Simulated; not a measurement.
**Al₂H (doublet): correlated methods under varied settings at a displaced geometry (v2)**

Aim: run Al₂H (doublet) at one geometry under a spread of methods and options, and see what each costs and gives.

Program: an electronic-structure code, Gaussian basis. Level of theory: the settings change from run to run. These are calculated values, not measurements.

23 further runs of the same task are left out: 8 that didn't finish, 15 set aside as unsound or not needed.

## Step 1: The system

The geometry is a PBE0/def2-TZVP stationary point (not a proven minimum) with its atoms shifted at random (size 0.100 Å).

3 atoms, charge 0, spin multiplicity 2.

Atoms are counted from 1 here; the program's logs count them from 0.

Bond lengths: Al1–Al2 2.670 Å, Al1–H3 1.625 Å. Angles: Al2–Al1–H3 173.3°.

## Step 2: MP2 on ROHF/6-31G

in.yaml

```yaml
crystal:
  periodic: [false, false, false]
  atoms:
    - {symbol: Al, position_ang: [0.084376, 0.005225, 0.347567]}
    - {symbol: Al, position_ang: [-0.080498, 0.013599, -2.317777]}
    - {symbol: H, position_ang: [-0.003878, -0.018825, 1.970210]}
basis:
  gaussian: {orbitals: 6-31G}
magnetization: {spin_polarized: false, initial_magnetization: 1}
correlation: {method: mp2, electrons: all}
scf: {lower_state_search: off}
output: {forces: true}
```

The run is started by

```
$ dft run in.yaml --threads 1 --pin off --events-out ev --progress --plain --max-ram 2393MiB
```

Standard output:

```text
Functional definition: HF
  name "HF"
  cite "Fock, Z. Phys. 61, 126 (1930) doi:10.1007/BF01340294"
  parent pbe
  exchange = exact_x
  correlation = 0
these checks for a lower state are left out or cut short: starts, cluster_reference, orbital_swaps, neighbouring_geometries, increment
308 factors; integrals over basis functions are off by at most 1.4e-4 eV
mean field evaluation 1: about -13177.8490 eV, gradient 6.4e0 eV
mean field evaluation 2: about -13177.8515 eV, gradient 6.4e0 eV
mean field evaluation 4: about -13178.2745 eV, gradient 8.1e-1 eV
mean field evaluation 8: about -13178.2975 eV, gradient 2.6e-2 eV
mean field evaluation 16: about -13178.2978 eV, gradient 5.6e-2 eV
mean field evaluation 32: about -13178.3010 eV, gradient 2.5e-3 eV
mean field -13178.30101926 eV, -484.2936298846 hartree, gradient 7.6e-10 eV, S^2 0.750000; 1 other end points of the search recorded, 0 dependent functions left out
reference -13178.30101926 eV, -484.2936298846 hartree; 14, 13 occupied and 14, 15 virtual orbitals, 308 factors
second order -1.66249793 eV of doubles, -0.01090763 eV of singles
the calculation of the forces begins
Total energy: -13179.97442483 eV, -484.3551264050 hartree
Atom 0 at     0.084376     0.005225     0.347567 Å, force     0.034585     0.001299     0.232565 eV/Å
Atom 1 at    -0.080498     0.013599    -2.317777 Å, force    -0.026481     0.001846    -0.481689 eV/Å
Atom 2 at    -0.003878    -0.018825     1.970210 Å, force    -0.008104    -0.003145     0.249124 eV/Å
Dipole moment:    -0.012254    -0.001273     0.004491 e Å
Checks for a lower state left out: starts, cluster_reference, orbital_swaps, neighbouring_geometries, increment
```

Wall time 0.98 s (1 thread of AMD EPYC, shared host).

## Step 3: CCSDT(Q) on UHF/6-31G*

in.yaml

```yaml
crystal:
  periodic: [false, false, false]
  atoms:
    - {symbol: Al, position_ang: [0.084376, 0.005225, 0.347567]}
    - {symbol: Al, position_ang: [-0.080498, 0.013599, -2.317777]}
    - {symbol: H, position_ang: [-0.003878, -0.018825, 1.970210]}
basis:
  gaussian: {orbitals: "6-31G*"}
magnetization: {spin_polarized: true, initial_magnetization: 1}
correlation: {method: ccsdt_q, electrons: outside_noble_gas}
```

The command is unchanged.

Standard output, cut to the lines that bear on the results:

```text
Functional definition: HF
  name "HF"
  cite "Fock, Z. Phys. 61, 126 (1930) doi:10.1007/BF01340294"
  parent pbe
[...]
639 factors; integrals over basis functions are off by at most 1.6e-7 eV
[...]
mean field -13178.84743529 eV, -484.3137103032 hartree, gradient 7.1e-9 eV, S^2 1.063424; 26 other end points of the search recorded, 0 dependent functions left out
determinant -13178.84743529 eV, -484.3137103032 hartree, with singles and doubles -13181.88523733 eV, -484.4253474691 hartree
determinant -13178.84393370 eV, -484.3135816223 hartree, with singles and doubles -13181.88165485 eV, -484.4252158155 hartree
determinant -13178.82122239 eV, -484.3127469969 hartree, with singles and doubles -13181.91253880 eV, -484.4263507797 hartree
determinant -13178.80517563 eV, -484.3121572896 hartree, with singles and doubles -13181.91059325 eV, -484.4262792819 hartree
[...]
determinant -13178.84393370 eV, -484.3135816223 hartree, with singles and doubles -13181.90069635 eV, -484.4259155775 hartree
determinant -13178.82122239 eV, -484.3127469969 hartree, with singles and doubles -13181.91207729 eV, -484.4263338196 hartree
determinant -13178.80517563 eV, -484.3121572896 hartree, with singles and doubles -13181.91021078 eV, -484.4262652267 hartree
10 core orbitals not correlated: weight in the atoms' cores, before any rotation towards them, 1.000 or more for the frozen orbitals, at most 0.000 for the correlated occupied ones
reference -13178.82122239 eV, -484.3127469969 hartree; 4, 3 occupied and 26, 27 virtual orbitals, 639 factors
second order -2.22515260 eV of doubles, -0.00000000 eV of singles
cycle   1  -2.75507547 eV  change   -5.3e-1 eV  update   9.3e-2
[...]
cycle  21  -3.24526875 eV  change    2.9e-7 eV  update   6.6e-7
perturbative correction -0.00649576 eV, -0.0002387148 hartree
Total energy: -13182.07298690 eV, -484.4322471386 hartree
```

Run time: 37 s. Hardware: 1 thread of AMD EPYC, shared host.

From the report: ⟨S²⟩ of the determinant 0.808 (pure doublet: 0.75); correlation -3.2518 eV; T1 0.042; largest double amplitude 0.08.

## Step 4: MP2 on UHF/def2-SVPD

Changes to in.yaml since step 3:

```diff
@@ -7,4 +7,5 @@
 basis:
-  gaussian: {orbitals: "6-31G*"}
+  gaussian: {orbitals: def2-SVPD, fitting: {mean_field: def2-universal-jkfit}}
 magnetization: {spin_polarized: true, initial_magnetization: 1}
-correlation: {method: ccsdt_q, electrons: outside_noble_gas}
+correlation: {method: mp2, electrons: valence}
+scf: {lower_state_search: off}
```

Same command.

Standard output, cut to the lines that bear on the results:

```text
Functional definition: HF
  name "HF"
  cite "Fock, Z. Phys. 61, 126 (1930) doi:10.1007/BF01340294"
  parent pbe
[...]
274 factors; integrals over basis functions are off by at most 4.1e-1 eV
[...]
mean field -13175.36920237 eV, -484.1858876013 hartree, gradient 2.0e-6 eV, S^2 1.116031; 0 other end points of the search recorded, 0 dependent functions left out
10 core orbitals not correlated: weight in the atoms' cores, before any rotation towards them, 1.000 or more for the frozen orbitals, at most 0.000 for the correlated occupied ones
reference -13175.36920237 eV, -484.1858876013 hartree; 4, 3 occupied and 42, 43 virtual orbitals, 274 factors
second order -2.42129167 eV of doubles, -0.00000000 eV of singles
Total energy: -13177.79049405 eV, -484.2748684290 hartree
Checks for a lower state left out: stability, starts, cluster_reference, orbital_swaps, neighbouring_geometries, increment
```

It took 0.55 s on 1 thread of AMD EPYC, shared host.

From the report: ⟨S²⟩ of the determinant 1.116 (pure doublet: 0.75).

## Step 5: MP2 on ROHF/def2-mTZVP

in.yaml

```yaml
crystal:
  periodic: [false, false, false]
  atoms:
    - {symbol: Al, position_ang: [0.084376, 0.005225, 0.347567]}
    - {symbol: Al, position_ang: [-0.080498, 0.013599, -2.317777]}
    - {symbol: H, position_ang: [-0.003878, -0.018825, 1.970210]}
basis:
  gaussian: {orbitals: def2-mTZVP}
magnetization: {spin_polarized: false, initial_magnetization: 1}
correlation: {method: mp2, electrons: valence}
scf: {lower_state_search: off}
output: {forces: true}
```

The command is unchanged.

Standard output, cut to the lines that bear on the results:

```text
Functional definition: HF
  name "HF"
  cite "Fock, Z. Phys. 61, 126 (1930) doi:10.1007/BF01340294"
  parent pbe
[...]
421 factors; integrals over basis functions are off by at most 6.2e-4 eV
[...]
mean field -13179.52096682 eV, -484.3384621305 hartree, gradient 5.7e-10 eV, S^2 0.750000; 1 other end points of the search recorded, 0 dependent functions left out
10 core orbitals not correlated: weight in the atoms' cores, before any rotation towards them, 1.000 or more for the frozen orbitals, at most 0.000 for the correlated occupied ones
reference -13179.52096682 eV, -484.3384621305 hartree; 4, 3 occupied and 33, 34 virtual orbitals, 421 factors
second order -2.09015646 eV of doubles, -0.01940459 eV of singles
[...]
Total energy: -13181.63052787 eV, -484.4159870691 hartree
Atom 0 at     0.084376     0.005225     0.347567 Å, force     0.026166     0.000454     0.232452 eV/Å
Atom 1 at    -0.080498     0.013599    -2.317777 Å, force    -0.016413    -0.000745    -0.096670 eV/Å
Atom 2 at    -0.003878    -0.018825     1.970210 Å, force    -0.009753     0.000291    -0.135782 eV/Å
Dipole moment:    -0.006555    -0.000671     0.001345 e Å
Checks for a lower state left out: starts, cluster_reference, orbital_swaps, neighbouring_geometries, increment
```

Run time: 1.4 s. Hardware: 1 thread of AMD EPYC, shared host.

## Step 6: CCSDT(Q)/B on ROHF/STO-3G

Changes to in.yaml since step 5:

```diff
@@ -7,6 +7,4 @@
 basis:
-  gaussian: {orbitals: def2-mTZVP}
+  gaussian: {orbitals: STO-3G}
 magnetization: {spin_polarized: false, initial_magnetization: 1}
-correlation: {method: mp2, electrons: valence}
-scf: {lower_state_search: off}
-output: {forces: true}
+correlation: {method: ccsdt_q_b, electrons: outside_noble_gas, diis_vectors: 12}
```

Launched as before.

Standard output, cut to the lines that bear on the results:

```text
Functional definition: HF
  name "HF"
  cite "Fock, Z. Phys. 61, 126 (1930) doi:10.1007/BF01340294"
  parent pbe
[...]
299 factors; integrals over basis functions are off by at most 2.9e-8 eV
[...]
mean field -13017.13761844 eV, -478.3709841448 hartree, gradient 1.5e-6 eV, S^2 0.750000; 13 other end points of the search recorded, 0 dependent functions left out
[...]
determinant -13017.13761844 eV, -478.3709841448 hartree, with singles and doubles -13019.35374249 eV, -478.4524252017 hartree
determinant -13017.12649568 eV, -478.3705753911 hartree, with singles and doubles -13019.33610129 eV, -478.4517768995 hartree
determinant -13015.31169842 eV, -478.3038828217 hartree, with singles and doubles -13017.55328548 eV, -478.3862596267 hartree
determinant -13011.79822082 eV, -478.1747649017 hartree, with singles and doubles -13015.93666392 eV, -478.3268498804 hartree
determinant -13017.13761844 eV, -478.3709841448 hartree, with singles and doubles -13019.35061254 eV, -478.4523101780 hartree
determinant -13017.12649568 eV, -478.3705753911 hartree, with singles and doubles -13019.33180318 eV, -478.4516189468 hartree
[...]
10 core orbitals not correlated: weight in the atoms' cores, before any rotation towards them, 0.999 or more for the frozen orbitals, at most 0.000 for the correlated occupied ones
reference -13017.13761844 eV, -478.3709841448 hartree; 4, 3 occupied and 5, 6 virtual orbitals, 299 factors
second order -1.26604500 eV of doubles, -0.00316993 eV of singles
cycle   1  -1.72855937 eV  change   -4.6e-1 eV  update   9.0e-2
[...]
cycle  21  -2.29510369 eV  change    2.8e-7 eV  update   4.3e-7
perturbative correction -0.00265657 eV, -0.0000976271 hartree
Total energy: -13019.43537870 eV, -478.4554252769 hartree
```

Run time: 2.6 s. Hardware: 1 thread of AMD EPYC, shared host.

From the report: correlation -2.2978 eV; T1 0.081; largest double amplitude 0.16.

## Step 7: CCSDT(Q) on ROHF/STO-3G

Changes to in.yaml since step 6:

```diff
@@ -9,2 +9,3 @@
 magnetization: {spin_polarized: false, initial_magnetization: 1}
-correlation: {method: ccsdt_q_b, electrons: outside_noble_gas, diis_vectors: 12}
+correlation: {method: ccsdt_q, electrons: valence}
+output: {forces: true}
```

The command is unchanged.

Standard output, cut to the lines that bear on the results:

```text
Functional definition: HF
  name "HF"
  cite "Fock, Z. Phys. 61, 126 (1930) doi:10.1007/BF01340294"
  parent pbe
[...]
299 factors; integrals over basis functions are off by at most 2.9e-8 eV
[...]
mean field -13017.13761844 eV, -478.3709841448 hartree, gradient 1.5e-6 eV, S^2 0.750000; 13 other end points of the search recorded, 0 dependent functions left out
[...]
determinant -13017.13761844 eV, -478.3709841448 hartree, with singles and doubles -13019.35374249 eV, -478.4524252017 hartree
determinant -13017.12649568 eV, -478.3705753911 hartree, with singles and doubles -13019.33610129 eV, -478.4517768995 hartree
determinant -13015.31169842 eV, -478.3038828217 hartree, with singles and doubles -13017.55328548 eV, -478.3862596267 hartree
determinant -13011.79822082 eV, -478.1747649017 hartree, with singles and doubles -13015.93666392 eV, -478.3268498804 hartree
[...]
10 core orbitals not correlated: weight in the atoms' cores, before any rotation towards them, 0.999 or more for the frozen orbitals, at most 0.000 for the correlated occupied ones
reference -13017.13761844 eV, -478.3709841448 hartree; 4, 3 occupied and 5, 6 virtual orbitals, 299 factors
second order -1.26604500 eV of doubles, -0.00316993 eV of singles
cycle   1  -1.72855937 eV  change   -4.6e-1 eV  update   9.0e-2
[...]
cycle   7  -2.29510296 eV  change    5.4e-9 eV  update   4.4e-9
perturbative correction -0.00265656 eV, -0.0000976267 hartree
[...]
Total energy: -13019.43537795 eV, -478.4554252494 hartree
Atom 0 at     0.084376     0.005225     0.347567 Å, force     0.147229     0.021832    -0.752313 eV/Å
Atom 1 at    -0.080498     0.013599    -2.317777 Å, force    -0.006883    -0.018153     1.866204 eV/Å
Atom 2 at    -0.003878    -0.018825     1.970210 Å, force    -0.140345    -0.003678    -1.113891 eV/Å
Dipole moment:    -0.013184     0.002098    -0.365834 e Å
```

It took 12 s on 1 thread of AMD EPYC, shared host.

From the report: correlation -2.2978 eV; T1 0.081; largest double amplitude 0.16.

## Step 8: MRCISD+Q(1,2)/cc-pVDZ

Changes to in.yaml since step 7:

```diff
@@ -7,5 +7,4 @@
 basis:
-  gaussian: {orbitals: STO-3G}
+  gaussian: {orbitals: cc-pVDZ}
 magnetization: {spin_polarized: false, initial_magnetization: 1}
-correlation: {method: ccsdt_q, electrons: valence}
-output: {forces: true}
+correlation: {method: fic_mrcisd_q, electrons: outside_noble_gas, active_space: {window: {electrons: 1, orbitals: 2}, states: [{multiplicity: 2, weights: [1, 1]}]}}
```

Same command.

Standard output, cut to the lines that bear on the results:

```text
Functional definition: HF
  name "HF"
  cite "Fock, Z. Phys. 61, 126 (1930) doi:10.1007/BF01340294"
  parent pbe
[...]
742 factors; integrals over basis functions are off by at most 1.6e-7 eV
[...]
mean field -13179.63702299 eV, -484.3427271159 hartree, gradient 4.1e-6 eV, S^2 0.750000; 8 other end points of the search recorded, 0 dependent functions left out
reference -13179.63702299 eV, -484.3427271159 hartree; 14, 13 occupied and 27, 28 virtual orbitals, 742 factors
state -13179.63506414 eV, -484.3426551298 hartree
state -13179.63230171 eV, -484.3425536121 hartree
contracted CI cycle   1: correlation 0.00000000 eV, 0.0000000000 hartree, residual 1.05e1 eV
contracted CI cycle   2: correlation -3.17713880 eV, -0.1167576973 hartree, residual 1.70e0 eV
contracted CI cycle   3: correlation -3.28770276 eV, -0.1208208478 hartree, residual 5.58e-1 eV
[...]
contracted CI cycle   3: correlation -3.28871581 eV, -0.1208580770 hartree, residual 5.60e-1 eV
contracted CI cycle   4: correlation -3.29981155 eV, -0.1212658379 hartree, residual 2.15e-1 eV
contracted CI cycle   5: correlation -3.30147119 eV, -0.1213268283 hartree, residual 8.58e-2 eV
contracted CI cycle   6: correlation -3.30176553 eV, -0.1213376453 hartree, residual 4.37e-2 eV
contracted CI cycle   7: correlation -3.30184044 eV, -0.1213403981 hartree, residual 2.05e-2 eV
contracted CI cycle   8: correlation -3.30185528 eV, -0.1213409436 hartree, residual 8.49e-3 eV
contracted CI cycle   9: correlation -3.30185752 eV, -0.1213410257 hartree, residual 3.01e-3 eV
contracted CI cycle  10: correlation -3.30185782 eV, -0.1213410367 hartree, residual 1.14e-3 eV
contracted CI cycle  11: correlation -3.30185786 eV, -0.1213410383 hartree, residual 4.72e-4 eV
state -13179.63230171 eV, -484.3425536121 hartree; corrected -13183.37385550 eV, -484.4800531778 hartree
Total energy: -13183.37435336 eV, -484.4800714738 hartree
```

Run time: 3.5 s. Hardware: 1 thread of AMD EPYC, shared host.

From the report: 1 determinant; active occupations (of the averaged states) 0.50, 0.50.

## Step 9: NEVPT2(15,8)/STO-3G

in.yaml

```yaml
crystal:
  periodic: [false, false, false]
  atoms:
    - {symbol: Al, position_ang: [0.084376, 0.005225, 0.347567]}
    - {symbol: Al, position_ang: [-0.080498, 0.013599, -2.317777]}
    - {symbol: H, position_ang: [-0.003878, -0.018825, 1.970210]}
basis:
  gaussian: {orbitals: STO-3G}
magnetization: {spin_polarized: false, initial_magnetization: 1}
correlation: {method: sc_nevpt2, electrons: all, active_space: {window: {electrons: 15, orbitals: 8}, states: [{multiplicity: 2, weights: [1, 1]}]}}
```

Launched as before.

Standard output, cut to the lines that bear on the results:

```text
Functional definition: HF
  name "HF"
  cite "Fock, Z. Phys. 61, 126 (1930) doi:10.1007/BF01340294"
  parent pbe
[...]
299 factors; integrals over basis functions are off by at most 2.9e-8 eV
[...]
mean field -13017.13761844 eV, -478.3709841448 hartree, gradient 1.5e-6 eV, S^2 0.750000; 11 other end points of the search recorded, 0 dependent functions left out
reference -13017.13761844 eV, -478.3709841448 hartree; 14, 13 occupied and 5, 6 virtual orbitals, 299 factors
state -13017.03185018 eV, -478.3670972329 hartree
state -13011.82320493 eV, -478.1756830507 hartree
state -13017.03185018 eV, -478.3670972329 hartree; corrected -13018.06190612 eV, -478.4049510907 hartree
state -13011.82320493 eV, -478.1756830507 hartree; corrected -13013.75538964 eV, -478.2466895290 hartree
WARN: 6 active orbitals are nearly empty or full. The corrections depend on them more than the energy does, and are more stable in an active space without them
Total energy: -13015.90864788 eV, -478.3258203099 hartree
```

Wall time 2.2 s (1 thread of AMD EPYC, shared host).

From the report: 6 determinants; active occupations (of the averaged states) 2.00, 2.00, 2.00, 2.00, 2.00, 2.00, 1.50, 1.50. The report marks this result as in doubt.

## Step 10: MP2 on ROHF/aug-cc-pVDZ

in.yaml

```yaml
crystal:
  periodic: [false, false, false]
  atoms:
    - {symbol: Al, position_ang: [0.084376, 0.005225, 0.347567]}
    - {symbol: Al, position_ang: [-0.080498, 0.013599, -2.317777]}
    - {symbol: H, position_ang: [-0.003878, -0.018825, 1.970210]}
basis:
  gaussian: {orbitals: aug-cc-pVDZ}
magnetization: {spin_polarized: false, initial_magnetization: 1}
correlation: {method: mp2, electrons: outside_noble_gas}
```

Launched as before.

Standard output, cut to the lines that bear on the results:

```text
Functional definition: HF
  name "HF"
  cite "Fock, Z. Phys. 61, 126 (1930) doi:10.1007/BF01340294"
  parent pbe
[...]
629 factors; integrals over basis functions are off by at most 6.3e-4 eV
[...]
mean field -13179.68494535 eV, -484.3444882304 hartree, gradient 1.7e-6 eV, S^2 0.750000; 8 other end points of the search recorded, 0 dependent functions left out
[...]
10 core orbitals not correlated: weight in the atoms' cores, before any rotation towards them, 1.000 or more for the frozen orbitals, at most 0.000 for the correlated occupied ones
reference -13179.68494535 eV, -484.3444882304 hartree; 4, 3 occupied and 49, 50 virtual orbitals, 629 factors
second order -2.69642419 eV of doubles, -0.03517753 eV of singles
Total energy: -13182.41654707 eV, -484.4448727419 hartree
```

It took 12 s on 1 thread of AMD EPYC, shared host.

## Step 11: All runs side by side

 † marks a result that the program doubts.

```
                                         level         correlated  functions  energy (eV)    time
                             MP2 on ROHF/6-31G                all         28  -13179.9744  0.98 s
                        CCSDT(Q) on UHF/6-31G*  outside noble gas         40  -13182.0730    37 s
                          MP2 on UHF/def2-SVPD            valence         56  -13177.7905  0.55 s
                        MP2 on ROHF/def2-mTZVP            valence         47  -13181.6305   1.4 s
                     CCSDT(Q)/B on ROHF/STO-3G  outside noble gas         19  -13019.4354   2.6 s
                       CCSDT(Q) on ROHF/STO-3G            valence         19  -13019.4354    12 s
MRCISD+Q(1,2)/cc-pVDZ (mean of several states)  outside noble gas         41  -13183.3744   3.5 s
NEVPT2(15,8)/STO-3G (mean of several states) †                all         19  -13015.9086   2.2 s
                       MP2 on ROHF/aug-cc-pVDZ  outside noble gas         63  -13182.4165    12 s
```

## Step 12: What came out

```
quantity                         value
    runs                             9
quickest  MP2 on UHF/def2-SVPD, 0.55 s
 slowest  CCSDT(Q) on UHF/6-31G*, 37 s
```

In words: Total energies in different bases, with other cores or another treatment of relativity can't be set against each other. CCSDT(Q) on UHF/6-31G* took 67 times as long as MP2 on UHF/def2-SVPD; the jobs differ in more than the method.
